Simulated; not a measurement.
TiFe (CsCl type, space group No. 221), r²SCAN (plane waves, PAW), all energies at zero smearing, with the estimated change up to a 700 eV cutoff added, with one set of potentials and settings (totals compare only within such a set). Cell of 2 atoms (1 Ti, 1 Fe): -6990.740 eV.

```json
[
 {"element": "Ti", "reference phase": "P6/mmm, 3 atoms in the cell", "E (eV/atom)": "-2504.3896"},
 {"element": "Fe", "reference phase": "Im-3m, 1 atoms in the cell, spin-polarised", "E (eV/atom)": "-4485.8961"}
]
```

Formation energy per atom, worked out: (-6990.740 − 1×(-2504.3896) − 1×(-4485.8961))/2 = -0.227 eV/atom (-22 kJ per mol of atoms), at 0 K, without zero-point energy or fitted corrections.

Measured, for comparison: ΔH_f (eV/atom) -0.23 [room temperature; 298 K; as given in Amanda Wang, Ryan Kingsbury, Matthew McDermott et al., Scientific Reports (2021), doi:10.1038/s41598-021-94550-5] against -0.23. The calculation is for a static lattice.

Space group Pm-3m (CsCl type). The workflow started from a Materials Project entry (that database holds measured and hypothetical structures alike); the Crystallography Open Database files this formula in space group No. 221, but the cells were not matched. Its standing as an ambient phase is unchecked. Symmetry was held in the r²SCAN relaxation; whether a distortion lowers the energy is not shown. No spin polarisation was allowed. The references are the lowest solids computed at this level, not always the standard phases.

Potentials: the later of the program's two PAW sets.
